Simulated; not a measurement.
**SiClF (triplet): wB97M-V, B2PLYP, RPA-PBE over vertical spin and charge gaps and displaced geometries, cc-pVDZ**

Aim: run SiClF (triplet) with these functionals over vertical spin and charge gaps and displaced geometries, and hold them against the top wave-function level at the same points.

The runs use an electronic-structure code, Gaussian basis; cc-pVDZ, all electrons in the functionals, frozen cores in the correlation of double hybrids and RPA.

The runs, in order: wB97M-V, B2PLYP, RPA-PBE, at charge 0, triplet; charge 0, singlet; charge 0, quintet; charge 1, doublet; charge 1, quartet; displaced geometry v1; displaced geometry v2.

35 further runs of the same task are left out: 17 for a known fault of the program, 8 that didn't finish, 10 set aside as unsound or not needed.

### Step 1. What is computed

The geometry is a PBE0/def2-TZVP stationary point (not a proven minimum).

3 atoms, charge 0, spin multiplicity 3.

Atoms are counted from 1 here; the program's logs count them from 0.

Bond lengths: Cl1–Si2 2.041 Å, Si2–F3 1.602 Å. Angles: Cl1–Si2–F3 116.3°.

Geometry (Å):

```
Cl    0.0000   -0.1652    1.3579
Si    0.0000    0.5634   -0.5482
F     0.0000   -0.5245   -1.7235
```

No dispersion term is added; wB97M-V holds VV10 nonlocal correlation.

The geometry shown and the zero of energy belong to the point charge 0, triplet. The yardstick, UCCSDT(Q), and other wave-function levels (R restricted, U unrestricted, valence and pair active spaces) come from earlier runs.

### Step 2. wB97M-V, charge 0, triplet

in.yaml

```yaml
crystal:
  periodic: [false, false, false]
  atoms:
    - {symbol: Cl, position_ang: [0.000000, -0.165216, 1.357873]}
    - {symbol: Si, position_ang: [0.000000, 0.563381, -0.548185]}
    - {symbol: F, position_ang: [0.000000, -0.524541, -1.723546]}
basis:
  gaussian: {orbitals: cc-pVDZ}
magnetization: {spin_polarized: true, initial_magnetization: 2}
hamiltonian: {xc: {name: wB97M-V}}
output: {orbitals: {seedname: orbitals}}
```

Command:

```
> dft run in.yaml --threads 1 --pin off --events-out ev --progress --plain --max-ram 2393MiB
```

Log, cut to the lines that bear on the results:

```text
Functional definition: wB97M-V
  name "wB97M-V"
  cite "Mardirossian & Head-Gordon, J. Chem. Phys. 144, 214110 (2016) doi:10.1063/1.4952647"
  cite "Becke, J. Chem. Phys. 107, 8554 (1997) doi:10.1063/1.475007"
  cite "Vydrov & Van Voorhis, J. Chem. Phys. 133, 244103 (2010) doi:10.1063/1.3521275"
  # Of w^i u^j: cxij and so on, Table III.
[...]
  gx(w, u) = 1 - cx + cx01*u + cx10*w
  gss(w, u) = css00 + css04*u^4 + css10*w + css20*w^2 + css43*w^4*u^3
  gos(w, u) = cos00 + cos10*w + (cos20 + cos21*u)*w^2 + (cos60 + cos61*u)*w^6
[...]
      + integral(e_c_pw_mod_opposite_spin*gos(b97_w_opposite, b97_u_opposite)) + vv10(b, c)
508 factors; integrals over basis functions are off by at most 6.9e-4 eV
126 factors; integrals over basis functions are off by at most 1.6e-5 eV
[...]
mean field -23114.54359792 eV, -849.4438096231 hartree, gradient 5.7e-5 eV, S^2 2.001490; 0 other end points of the search recorded, 0 dependent functions left out
reference -23114.54362530 eV, -849.4438106293 hartree; 21, 19 occupied and 29, 31 virtual orbitals, 508 factors
Total energy: -23114.54362530 eV, -849.4438106293 hartree
```

Wall time 8.5 s (1 thread of Arm Neoverse V1, shared host).

From the report: ⟨S²⟩ of the determinant 2.001 (pure triplet: 2.00).

### Step 3. wB97M-V, charge 0, singlet

Changes to in.yaml since step 2:

```diff
@@ -8,4 +8,4 @@
   gaussian: {orbitals: cc-pVDZ}
-magnetization: {spin_polarized: true, initial_magnetization: 2}
+magnetization: {spin_polarized: true, initial_magnetization: 0}
 hamiltonian: {xc: {name: wB97M-V}}
-output: {orbitals: {seedname: orbitals}}
+output: {forces: true, orbitals: {seedname: orbitals}}
```

Same command.

Log, cut to the lines that bear on the results:

```text
Functional definition: wB97M-V
  name "wB97M-V"
  cite "Mardirossian & Head-Gordon, J. Chem. Phys. 144, 214110 (2016) doi:10.1063/1.4952647"
  cite "Becke, J. Chem. Phys. 107, 8554 (1997) doi:10.1063/1.475007"
  cite "Vydrov & Van Voorhis, J. Chem. Phys. 133, 244103 (2010) doi:10.1063/1.3521275"
  # Of w^i u^j: cxij and so on, Table III.
[...]
  gx(w, u) = 1 - cx + cx01*u + cx10*w
  gss(w, u) = css00 + css04*u^4 + css10*w + css20*w^2 + css43*w^4*u^3
  gos(w, u) = cos00 + cos10*w + (cos20 + cos21*u)*w^2 + (cos60 + cos61*u)*w^6
[...]
      + integral(e_c_pw_mod_opposite_spin*gos(b97_w_opposite, b97_u_opposite)) + vv10(b, c)
508 factors; integrals over basis functions are off by at most 6.9e-4 eV
126 factors; integrals over basis functions are off by at most 1.6e-5 eV
[...]
mean field -23117.34715541 eV, -849.5468384606 hartree, gradient 8.9e-5 eV, S^2 0.000000; 0 other end points of the search recorded, 0 dependent functions left out
[...]
reference -23117.34718308 eV, -849.5468394774 hartree; 20, 20 occupied and 30, 30 virtual orbitals, 508 factors
Total energy: -23117.34718308 eV, -849.5468394774 hartree
Atom 0 at     0.000000    -0.165216     1.357873 Å, force    -0.000000    -1.150647     1.016019 eV/Å
Atom 1 at     0.000000     0.563381    -0.548185 Å, force    -0.000000     3.050038    -0.299482 eV/Å
Atom 2 at     0.000000    -0.524541    -1.723546 Å, force     0.000000    -1.899392    -0.716537 eV/Å
Dipole moment:    -0.000000     0.081728    -0.003344 e Å
```

Wall time 8.5 s (1 thread of Arm Neoverse V1, shared host).

From the report: ⟨S²⟩ of the determinant 0.000 (pure singlet: 0.00).

From charge 0, triplet: -270.5 kJ/mol.

### Step 4. wB97M-V, charge 0, quintet

Changes to in.yaml since step 3:

```diff
@@ -8,4 +8,4 @@
   gaussian: {orbitals: cc-pVDZ}
-magnetization: {spin_polarized: true, initial_magnetization: 0}
+magnetization: {spin_polarized: true, initial_magnetization: 4}
 hamiltonian: {xc: {name: wB97M-V}}
-output: {forces: true, orbitals: {seedname: orbitals}}
+output: {orbitals: {seedname: orbitals}}
```

Same command.

Log, cut to the lines that bear on the results:

```text
Functional definition: wB97M-V
  name "wB97M-V"
  cite "Mardirossian & Head-Gordon, J. Chem. Phys. 144, 214110 (2016) doi:10.1063/1.4952647"
  cite "Becke, J. Chem. Phys. 107, 8554 (1997) doi:10.1063/1.475007"
  cite "Vydrov & Van Voorhis, J. Chem. Phys. 133, 244103 (2010) doi:10.1063/1.3521275"
  # Of w^i u^j: cxij and so on, Table III.
[...]
  gx(w, u) = 1 - cx + cx01*u + cx10*w
  gss(w, u) = css00 + css04*u^4 + css10*w + css20*w^2 + css43*w^4*u^3
  gos(w, u) = cos00 + cos10*w + (cos20 + cos21*u)*w^2 + (cos60 + cos61*u)*w^6
[...]
      + integral(e_c_pw_mod_opposite_spin*gos(b97_w_opposite, b97_u_opposite)) + vv10(b, c)
508 factors; integrals over basis functions are off by at most 6.9e-4 eV
126 factors; integrals over basis functions are off by at most 1.6e-5 eV
[...]
mean field -23105.84668318 eV, -849.1242039015 hartree, gradient 5.0e-6 eV, S^2 6.002554; 3 other end points of the search recorded, 0 dependent functions left out
reference -23105.84671074 eV, -849.1242049142 hartree; 22, 18 occupied and 28, 32 virtual orbitals, 508 factors
Total energy: -23105.84671074 eV, -849.1242049142 hartree
```

Run time: 22 s. Hardware: 1 thread of Arm Neoverse V1, shared host.

From the report: ⟨S²⟩ of the determinant 6.003 (pure quintet: 6.00).

From charge 0, triplet: +839.1 kJ/mol.

### Step 5. wB97M-V, charge 1, doublet

Changes to in.yaml since step 4:

```diff
@@ -8,3 +8,4 @@
   gaussian: {orbitals: cc-pVDZ}
-magnetization: {spin_polarized: true, initial_magnetization: 4}
+total_charge: 1
+magnetization: {spin_polarized: true, initial_magnetization: 1}
 hamiltonian: {xc: {name: wB97M-V}}
```

Launched as before.

Log, cut to the lines that bear on the results:

```text
Functional definition: wB97M-V
  name "wB97M-V"
  cite "Mardirossian & Head-Gordon, J. Chem. Phys. 144, 214110 (2016) doi:10.1063/1.4952647"
  cite "Becke, J. Chem. Phys. 107, 8554 (1997) doi:10.1063/1.475007"
  cite "Vydrov & Van Voorhis, J. Chem. Phys. 133, 244103 (2010) doi:10.1063/1.3521275"
  # Of w^i u^j: cxij and so on, Table III.
[...]
  gx(w, u) = 1 - cx + cx01*u + cx10*w
  gss(w, u) = css00 + css04*u^4 + css10*w + css20*w^2 + css43*w^4*u^3
  gos(w, u) = cos00 + cos10*w + (cos20 + cos21*u)*w^2 + (cos60 + cos61*u)*w^6
[...]
      + integral(e_c_pw_mod_opposite_spin*gos(b97_w_opposite, b97_u_opposite)) + vv10(b, c)
508 factors; integrals over basis functions are off by at most 6.9e-4 eV
126 factors; integrals over basis functions are off by at most 1.6e-5 eV
[...]
mean field -23107.35908871 eV, -849.1797837795 hartree, gradient 6.6e-5 eV, S^2 0.753289; 0 other end points of the search recorded, 0 dependent functions left out
reference -23107.35911705 eV, -849.1797848210 hartree; 20, 19 occupied and 30, 31 virtual orbitals, 508 factors
Total energy: -23107.35911705 eV, -849.1797848210 hartree
```

It took 9 s on 1 thread of Arm Neoverse V1, shared host.

From the report: ⟨S²⟩ of the determinant 0.753 (pure doublet: 0.75).

From charge 0, triplet: +693.2 kJ/mol.

### Step 6. wB97M-V, charge 1, quartet

Changes to in.yaml since step 5:

```diff
@@ -9,4 +9,4 @@
 total_charge: 1
-magnetization: {spin_polarized: true, initial_magnetization: 1}
+magnetization: {spin_polarized: true, initial_magnetization: 3}
 hamiltonian: {xc: {name: wB97M-V}}
-output: {orbitals: {seedname: orbitals}}
+output: {forces: true, orbitals: {seedname: orbitals}}
```

Launched as before.

Log, cut to the lines that bear on the results:

```text
Functional definition: wB97M-V
  name "wB97M-V"
  cite "Mardirossian & Head-Gordon, J. Chem. Phys. 144, 214110 (2016) doi:10.1063/1.4952647"
  cite "Becke, J. Chem. Phys. 107, 8554 (1997) doi:10.1063/1.475007"
  cite "Vydrov & Van Voorhis, J. Chem. Phys. 133, 244103 (2010) doi:10.1063/1.3521275"
  # Of w^i u^j: cxij and so on, Table III.
[...]
  gx(w, u) = 1 - cx + cx01*u + cx10*w
  gss(w, u) = css00 + css04*u^4 + css10*w + css20*w^2 + css43*w^4*u^3
  gos(w, u) = cos00 + cos10*w + (cos20 + cos21*u)*w^2 + (cos60 + cos61*u)*w^6
[...]
      + integral(e_c_pw_mod_opposite_spin*gos(b97_w_opposite, b97_u_opposite)) + vv10(b, c)
508 factors; integrals over basis functions are off by at most 6.9e-4 eV
126 factors; integrals over basis functions are off by at most 1.6e-5 eV
[...]
mean field -23101.80628384 eV, -848.9757219643 hartree, gradient 4.4e-7 eV, S^2 3.752453; 2 other end points of the search recorded, 0 dependent functions left out
[...]
reference -23101.80631151 eV, -848.9757229811 hartree; 21, 18 occupied and 29, 32 virtual orbitals, 508 factors
Total energy: -23101.80631151 eV, -848.9757229811 hartree
Atom 0 at     0.000000    -0.165216     1.357873 Å, force    -0.000000    -1.652272     3.785690 eV/Å
Atom 1 at     0.000000     0.563381    -0.548185 Å, force     0.000000     2.474677    -3.256663 eV/Å
Atom 2 at     0.000000    -0.524541    -1.723546 Å, force    -0.000000    -0.822406    -0.529028 eV/Å
Dipole moment:    -0.000000     0.307729     0.673521 e Å
```

It took 31 s on 1 thread of Arm Neoverse V1, shared host.

From the report: ⟨S²⟩ of the determinant 3.752 (pure quartet: 3.75).

From charge 0, triplet: +1229.0 kJ/mol.

### Step 7. wB97M-V, displaced geometry v1

in.yaml

```yaml
crystal:
  periodic: [false, false, false]
  atoms:
    - {symbol: Cl, position_ang: [-0.010565, -0.169659, 1.374044]}
    - {symbol: Si, position_ang: [-0.011398, 0.542795, -0.543167]}
    - {symbol: F, position_ang: [0.036566, -0.485817, -1.761141]}
basis:
  gaussian: {orbitals: cc-pVDZ}
magnetization: {spin_polarized: true, initial_magnetization: 2}
hamiltonian: {xc: {name: wB97M-V}}
output: {forces: true, orbitals: {seedname: orbitals}}
```

The command is unchanged.

Log, cut to the lines that bear on the results:

```text
Functional definition: wB97M-V
  name "wB97M-V"
  cite "Mardirossian & Head-Gordon, J. Chem. Phys. 144, 214110 (2016) doi:10.1063/1.4952647"
  cite "Becke, J. Chem. Phys. 107, 8554 (1997) doi:10.1063/1.475007"
  cite "Vydrov & Van Voorhis, J. Chem. Phys. 133, 244103 (2010) doi:10.1063/1.3521275"
  # Of w^i u^j: cxij and so on, Table III.
[...]
  gx(w, u) = 1 - cx + cx01*u + cx10*w
  gss(w, u) = css00 + css04*u^4 + css10*w + css20*w^2 + css43*w^4*u^3
  gos(w, u) = cos00 + cos10*w + (cos20 + cos21*u)*w^2 + (cos60 + cos61*u)*w^6
[...]
      + integral(e_c_pw_mod_opposite_spin*gos(b97_w_opposite, b97_u_opposite)) + vv10(b, c)
508 factors; integrals over basis functions are off by at most 7.0e-4 eV
126 factors; integrals over basis functions are off by at most 1.6e-5 eV
[...]
mean field -23114.52876398 eV, -849.4432644858 hartree, gradient 5.3e-5 eV, S^2 2.001519; 0 other end points of the search recorded, 0 dependent functions left out
[...]
reference -23114.52879138 eV, -849.4432654930 hartree; 21, 19 occupied and 29, 31 virtual orbitals, 508 factors
Total energy: -23114.52879138 eV, -849.4432654930 hartree
Atom 0 at    -0.010565    -0.169659     1.374044 Å, force     0.003196    -0.309561     0.591415 eV/Å
Atom 1 at    -0.011398     0.542795    -0.543167 Å, force    -0.070607     1.797305     1.002877 eV/Å
Atom 2 at     0.036566    -0.485817    -1.761141 Å, force     0.067410    -1.487744    -1.594292 eV/Å
Dipole moment:    -0.007675     0.228397     0.016886 e Å
```

Wall time 9.5 s (1 thread of Arm Neoverse V1, shared host).

From the report: ⟨S²⟩ of the determinant 2.002 (pure triplet: 2.00).

From charge 0, triplet: +1.4 kJ/mol.

### Step 8. wB97M-V, displaced geometry v2

in.yaml

```yaml
crystal:
  periodic: [false, false, false]
  atoms:
    - {symbol: Cl, position_ang: [0.076417, -0.162529, 1.353142]}
    - {symbol: Si, position_ang: [-0.088457, 0.574441, -0.541322]}
    - {symbol: F, position_ang: [-0.011836, -0.545904, -1.724863]}
basis:
  gaussian: {orbitals: cc-pVDZ}
magnetization: {spin_polarized: true, initial_magnetization: 2}
hamiltonian: {xc: {name: wB97M-V}}
output: {forces: true, orbitals: {seedname: orbitals}}
```

The command is unchanged.

Log, cut to the lines that bear on the results:

```text
Functional definition: wB97M-V
  name "wB97M-V"
  cite "Mardirossian & Head-Gordon, J. Chem. Phys. 144, 214110 (2016) doi:10.1063/1.4952647"
  cite "Becke, J. Chem. Phys. 107, 8554 (1997) doi:10.1063/1.475007"
  cite "Vydrov & Van Voorhis, J. Chem. Phys. 133, 244103 (2010) doi:10.1063/1.3521275"
  # Of w^i u^j: cxij and so on, Table III.
[...]
  gx(w, u) = 1 - cx + cx01*u + cx10*w
  gss(w, u) = css00 + css04*u^4 + css10*w + css20*w^2 + css43*w^4*u^3
  gos(w, u) = cos00 + cos10*w + (cos20 + cos21*u)*w^2 + (cos60 + cos61*u)*w^6
[...]
      + integral(e_c_pw_mod_opposite_spin*gos(b97_w_opposite, b97_u_opposite)) + vv10(b, c)
508 factors; integrals over basis functions are off by at most 6.9e-4 eV
126 factors; integrals over basis functions are off by at most 1.6e-5 eV
[...]
mean field -23114.58184159 eV, -849.4452150523 hartree, gradient 6.0e-5 eV, S^2 2.001535; 0 other end points of the search recorded, 0 dependent functions left out
[...]
reference -23114.58186899 eV, -849.4452160590 hartree; 21, 19 occupied and 29, 31 virtual orbitals, 508 factors
Total energy: -23114.58186899 eV, -849.4452160590 hartree
Atom 0 at     0.076417    -0.162529     1.353142 Å, force     0.058047    -0.238211     0.723385 eV/Å
Atom 1 at    -0.088457     0.574441    -0.541322 Å, force    -0.089881     0.749421    -0.110284 eV/Å
Atom 2 at    -0.011836    -0.545904    -1.724863 Å, force     0.031833    -0.511210    -0.613101 eV/Å
Dipole moment:    -0.029949     0.276054     0.033157 e Å
```

It took 9.5 s on 1 thread of Arm Neoverse V1, shared host.

From the report: ⟨S²⟩ of the determinant 2.002 (pure triplet: 2.00).

From charge 0, triplet: -3.7 kJ/mol.

### Step 9. B2PLYP, charge 0, triplet

in.yaml

```yaml
crystal:
  periodic: [false, false, false]
  atoms:
    - {symbol: Cl, position_ang: [0.000000, -0.165216, 1.357873]}
    - {symbol: Si, position_ang: [0.000000, 0.563381, -0.548185]}
    - {symbol: F, position_ang: [0.000000, -0.524541, -1.723546]}
basis:
  gaussian: {orbitals: cc-pVDZ}
magnetization: {spin_polarized: true, initial_magnetization: 2}
hamiltonian: {xc: {name: B2PLYP}}
correlation: {electrons: outside_noble_gas}
```

Same command.

Log, cut to the lines that bear on the results:

```text
Functional definition: B2PLYP
  name "B2PLYP"
  cite "Grimme, J. Chem. Phys. 124, 034108 (2006) doi:10.1063/1.2148954"
  cite "Becke, Phys. Rev. A 38, 3098 (1988) doi:10.1103/PhysRevA.38.3098"
  cite "Lee, Yang & Parr, Phys. Rev. B 37, 785 (1988) doi:10.1103/PhysRevB.37.785"
[...]
508 factors; integrals over basis functions are off by at most 6.9e-4 eV
[...]
mean field -23103.73945218 eV, -849.0467645907 hartree, gradient 2.6e-6 eV, S^2 2.003532; 0 other end points of the search recorded, 0 dependent functions left out
11 core orbitals not correlated: weight in the atoms' cores, before any rotation towards them, 1.000 or more for the frozen orbitals, at most 0.000 for the correlated occupied ones
reference -23103.73956840 eV, -849.0467688614 hartree; 10, 8 occupied and 29, 31 virtual orbitals, 508 factors
second order -12.47266051 eV of doubles, -0.00000000 eV of singles
Total energy: -23107.10718673 eV, -849.1705265527 hartree
```

Wall time 2.1 s (1 thread of Arm Neoverse V1, shared host).

From the report: ⟨S²⟩ of the determinant 2.004 (pure triplet: 2.00).

### Step 10. B2PLYP, charge 0, singlet

Changes to in.yaml since step 9:

```diff
@@ -8,3 +8,3 @@
   gaussian: {orbitals: cc-pVDZ}
-magnetization: {spin_polarized: true, initial_magnetization: 2}
+magnetization: {spin_polarized: true, initial_magnetization: 0}
 hamiltonian: {xc: {name: B2PLYP}}
```

Same command.

Log, cut to the lines that bear on the results:

```text
Functional definition: B2PLYP
  name "B2PLYP"
  cite "Grimme, J. Chem. Phys. 124, 034108 (2006) doi:10.1063/1.2148954"
  cite "Becke, Phys. Rev. A 38, 3098 (1988) doi:10.1103/PhysRevA.38.3098"
  cite "Lee, Yang & Parr, Phys. Rev. B 37, 785 (1988) doi:10.1103/PhysRevB.37.785"
[...]
508 factors; integrals over basis functions are off by at most 6.9e-4 eV
[...]
mean field -23105.99485373 eV, -849.1296490687 hartree, gradient 9.6e-7 eV, S^2 0.000000; 2 other end points of the search recorded, 0 dependent functions left out
11 core orbitals not correlated: weight in the atoms' cores, before any rotation towards them, 1.000 or more for the frozen orbitals, at most 0.000 for the correlated occupied ones
reference -23105.99496540 eV, -849.1296531724 hartree; 9, 9 occupied and 30, 30 virtual orbitals, 508 factors
second order -13.31628203 eV of doubles, -0.00000000 eV of singles
Total energy: -23109.59036155 eV, -849.2617815438 hartree
```

Run time: 3.3 s. Hardware: 1 thread of Arm Neoverse V1, shared host.

From the report: ⟨S²⟩ of the determinant 0.000 (pure singlet: 0.00).

From charge 0, triplet: -239.6 kJ/mol.

### Step 11. B2PLYP, charge 0, quintet

Changes to in.yaml since step 10:

```diff
@@ -8,3 +8,3 @@
   gaussian: {orbitals: cc-pVDZ}
-magnetization: {spin_polarized: true, initial_magnetization: 0}
+magnetization: {spin_polarized: true, initial_magnetization: 4}
 hamiltonian: {xc: {name: B2PLYP}}
```

The command is unchanged.

Log, cut to the lines that bear on the results:

```text
Functional definition: B2PLYP
  name "B2PLYP"
  cite "Grimme, J. Chem. Phys. 124, 034108 (2006) doi:10.1063/1.2148954"
  cite "Becke, Phys. Rev. A 38, 3098 (1988) doi:10.1103/PhysRevA.38.3098"
  cite "Lee, Yang & Parr, Phys. Rev. B 37, 785 (1988) doi:10.1103/PhysRevB.37.785"
[...]
508 factors; integrals over basis functions are off by at most 6.9e-4 eV
[...]
mean field -23095.40296628 eV, -848.7404043843 hartree, gradient 5.4e-6 eV, S^2 6.006639; 4 other end points of the search recorded, 0 dependent functions left out
11 core orbitals not correlated: weight in the atoms' cores, before any rotation towards them, 1.000 or more for the frozen orbitals, at most 0.000 for the correlated occupied ones
reference -23095.40308355 eV, -848.7404086942 hartree; 11, 7 occupied and 28, 32 virtual orbitals, 508 factors
second order -11.71861580 eV of doubles, -0.00000000 eV of singles
Total energy: -23098.56710982 eV, -848.8566845147 hartree
```

Wall time 6 s (1 thread of Arm Neoverse V1, shared host).

From the report: ⟨S²⟩ of the determinant 6.007 (pure quintet: 6.00).

From charge 0, triplet: +824.0 kJ/mol.

### Step 12. B2PLYP, charge 1, doublet

Changes to in.yaml since step 11:

```diff
@@ -8,3 +8,4 @@
   gaussian: {orbitals: cc-pVDZ}
-magnetization: {spin_polarized: true, initial_magnetization: 4}
+total_charge: 1
+magnetization: {spin_polarized: true, initial_magnetization: 1}
 hamiltonian: {xc: {name: B2PLYP}}
```

The command is unchanged.

Log, cut to the lines that bear on the results:

```text
Functional definition: B2PLYP
  name "B2PLYP"
  cite "Grimme, J. Chem. Phys. 124, 034108 (2006) doi:10.1063/1.2148954"
  cite "Becke, Phys. Rev. A 38, 3098 (1988) doi:10.1103/PhysRevA.38.3098"
  cite "Lee, Yang & Parr, Phys. Rev. B 37, 785 (1988) doi:10.1103/PhysRevB.37.785"
[...]
508 factors; integrals over basis functions are off by at most 6.9e-4 eV
[...]
mean field -23096.32646167 eV, -848.7743422141 hartree, gradient 3.3e-6 eV, S^2 0.757522; 2 other end points of the search recorded, 0 dependent functions left out
11 core orbitals not correlated: weight in the atoms' cores, before any rotation towards them, 1.000 or more for the frozen orbitals, at most 0.000 for the correlated occupied ones
reference -23096.32657420 eV, -848.7743463496 hartree; 9, 8 occupied and 30, 31 virtual orbitals, 508 factors
second order -12.94350648 eV of doubles, -0.00000000 eV of singles
Total energy: -23099.82132095 eV, -848.9027759238 hartree
```

Run time: 3 s. Hardware: 1 thread of Arm Neoverse V1, shared host.

From the report: ⟨S²⟩ of the determinant 0.758 (pure doublet: 0.75).

From charge 0, triplet: +703.0 kJ/mol.

### Step 13. B2PLYP, charge 1, quartet

Changes to in.yaml since step 12:

```diff
@@ -9,3 +9,3 @@
 total_charge: 1
-magnetization: {spin_polarized: true, initial_magnetization: 1}
+magnetization: {spin_polarized: true, initial_magnetization: 3}
 hamiltonian: {xc: {name: B2PLYP}}
```

The command is unchanged.

Log, cut to the lines that bear on the results:

```text
Functional definition: B2PLYP
  name "B2PLYP"
  cite "Grimme, J. Chem. Phys. 124, 034108 (2006) doi:10.1063/1.2148954"
  cite "Becke, Phys. Rev. A 38, 3098 (1988) doi:10.1103/PhysRevA.38.3098"
  cite "Lee, Yang & Parr, Phys. Rev. B 37, 785 (1988) doi:10.1103/PhysRevB.37.785"
[...]
508 factors; integrals over basis functions are off by at most 6.9e-4 eV
[...]
mean field -23091.41899658 eV, -848.5939961984 hartree, gradient 2.5e-6 eV, S^2 3.756145; 4 other end points of the search recorded, 0 dependent functions left out
11 core orbitals not correlated: weight in the atoms' cores, before any rotation towards them, 1.000 or more for the frozen orbitals, at most 0.000 for the correlated occupied ones
reference -23091.41911384 eV, -848.5940005076 hartree; 10, 7 occupied and 29, 32 virtual orbitals, 508 factors
second order -11.51660896 eV of doubles, -0.00000000 eV of singles
Total energy: -23094.52859826 eV, -848.7082719523 hartree
```

Run time: 8.5 s. Hardware: 1 thread of Arm Neoverse V1, shared host.

From the report: ⟨S²⟩ of the determinant 3.756 (pure quartet: 3.75).

From charge 0, triplet: +1213.6 kJ/mol.

(Continued in part 2 of 2.)
